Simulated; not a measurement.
Here is the system:

InAs:
Space group F-43m (No. 216); a = 6.026 Å, b = 6.026 Å, c = 6.026 Å, α = 90.00°, β = 90.00°, γ = 90.00°

| atom | site | symmetry | x | y | z |
|---|---|---|---|---|---|
| As | 4c | -43m | 0.2500 | 0.2500 | 0.2500 |
| In | 4a | -43m | 0.0000 | 0.0000 | 0.0000 |
(The calculation used a cell of 2 atoms; values per cell refer to that cell.)

This is the LDA-relaxed structure.

All from LDA in a plane-wave PAW code, unless another level is named. Give the electronic character.

no gap, with almost no states at the Fermi level (zero-gap or semimetallic).

What about the formation energy from the elements (no fitted shifts)?

-205 meV/atom.

The LDA relaxation kept the symmetry of its start; of distortions, only those at the zone centre were tested. The measured gap is 0.44 eV (E0, Γ; static lattice; as given in arXiv:2302.06325), which this level misses. The references are the lowest solids computed at this level, not always the standard phases. Scalar-relativistic: spin–orbit coupling is off unless named, which matters more the heavier the elements.

Potentials: the later of the program's two PAW sets.
